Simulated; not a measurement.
According to plane-wave PAW r²SCAN, Zn in the hcp (Mg type) structure (P6_3/mmc) relaxes to a = 2.596 Å, c = 4.978 Å.

Electronic character: metallic (no gap).

Measured, for comparison: V (Å³/atom) 14.86 [static lattice; 0 K; as given in K. Lejaeghere, V. Van Speybroeck, G. Van Oost et al., Critical reviews in solid state and materials sciences (2013), arXiv:1204.2733] against 14.53. The calculation is for a static lattice.

Symmetry was held in the r²SCAN relaxation. Axis ratios of metals converge slowly with the k-mesh, so a and c are less sure than the volume.

Potentials: the earlier of the program's two PAW sets. The files were generated under PBE; for other functionals the program regenerates the frozen cores, and for LDA and PBEsol the local potential too.
